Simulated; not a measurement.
# Computed properties of Mo

Mo:
Space group Im-3m (No. 229); a = 3.1293 Å, b = 3.1293 Å, c = 3.1293 Å, α = 90.00°, β = 90.00°, γ = 90.00°

| atom | site | symmetry | x | y | z |
|---|---|---|---|---|---|
| Mo | 2a | m-3m | 0.0000 | 0.0000 | 0.0000 |
(The calculation used a cell of 1 atom; values per cell refer to that cell.)

Space group Im-3m (No. 229), bcc (W type); conventional cell a = b = c = 3.1293 Å, α = β = γ = 90.00°.

Method: PBEsol (plane waves, PAW). The cell and atoms are relaxed at this level. Other levels are named where they apply.

### Cell and energy

```
Property              Result
---------------  -----------
Volume per atom     15.32 Å³
Density          10.40 g/cm³
```

### Electronic structure

```
Item                                                                         Value
------------------------------------  --------------------------------------------
Electronic character                                             metallic (no gap)
Density of states at the Fermi level  0.59 states/eV per atom (mean over ±0.08 eV)
```

### Mechanics

```
Item                                                                          Result
--------------------------------------------  --------------------------------------
Bulk modulus (Birch–Murnaghan fit)                                           281 GPa
Pressure derivative B′                                                           4.3
Elastic constants (relaxed ions, GPa)                C11 = 496, C12 = 173, C44 = 107
Mechanical stability                          stable (all eigenvalues of C positive)
Hill bulk and shear moduli                                           280 and 127 GPa
Young's modulus                                                              330 GPa
Poisson's ratio                                                                 0.30
Debye temperature from the elastic constants                                   467 K
```

Measured values beside these (the calculation is for a static lattice, so differences also hold thermal and zero-point effects unless the basis says static lattice):

```tsv
quantity	measured	PBEsol	basis and source
a (Å)	3.141	3.129	static lattice; 0 K; static lattice: zero-point anharmonic expansion removed; as given in Daniel Mejia-Rodriguez, S. B. Trickey, Physical review. B. (2018), arXiv:1807.09216
B₀ (GPa)	265	281	static lattice; 0 K; zero-point energy and finite temperature contributions removed; as given in Vázquez-Parga, Fernández-Martínez, Viñes, J. Chem. Theory Comput. (2023), doi:10.1021/acs.jctc.3c00612
C11 (GPa)	478	496	0 K or low temperature; 0 K; as given in X. Gong, A. Dal Corso, The Journal of Chemical Physics (2024), arXiv:2406.16634
C12 (GPa)	160	173	0 K or low temperature; 0 K; as given in X. Gong, A. Dal Corso, The Journal of Chemical Physics (2024), arXiv:2406.16634
C44 (GPa)	112	107	0 K or low temperature; 0 K; as given in X. Gong, A. Dal Corso, The Journal of Chemical Physics (2024), arXiv:2406.16634
```

The cell was relaxed with PBEsol under the symmetry of its start. The run is not spin-polarised. As this level gives no gap, shear constants depend on the k-mesh and smearing (Fermi–Dirac, 0.1 eV here). Spin–orbit coupling is left out wherever it is not named.

Potentials: the later of the program's two PAW sets.
